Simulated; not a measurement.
bcc Cs was calculated with HSE06 (PAW).

Settings: plane-wave cutoff 520 eV, 8×8×8 k mesh, Fermi–Dirac smearing of a width set by the program, scalar-relativistic PAW data made under PBE.

Cell (relaxed at this level):

```
Cs
1.0
   -3.12278     3.12278     3.12278
    3.12278    -3.12278     3.12278
    3.12278     3.12278    -3.12278
Cs
1
Direct
  0.00000   0.00000   0.00000
```

Question: What does this level give for the Voigt–Reuss–Hill shear modulus (Hill average), elastic constant C44, Voigt–Reuss–Hill bulk modulus, elastic constant C11, Poisson ratio and elastic constant C12?

Answer: 
* **Voigt–Reuss–Hill shear modulus (Hill average)**: 0.55 GPa
* **elastic constant C44**: 1.20 GPa
* **Voigt–Reuss–Hill bulk modulus**: 1.90 GPa
* **elastic constant C11**: 2.10 GPa
* **Poisson ratio**: 0.369
* **elastic constant C12**: 1.80 GPa

Measured, for comparison: elastic constant C44 1.6 GPa, elastic constant C11 2.6 GPa, elastic constant C12 2.16 GPa (temperature not stated, no zero-point or thermal correction; as tabulated in arXiv:1601.06701). Computed (rounded) less measured: elastic constant C44 -25 %, elastic constant C11 -19 %, elastic constant C12 -17 %.

Note: hybrids on metals are sensitive to the k mesh.

Elastic constants are with the ions relaxed.

Spin–orbit coupling is not included.

The computed numbers hold no vibrational or temperature effects.

Computing time: roughly 2.6 core-hours.
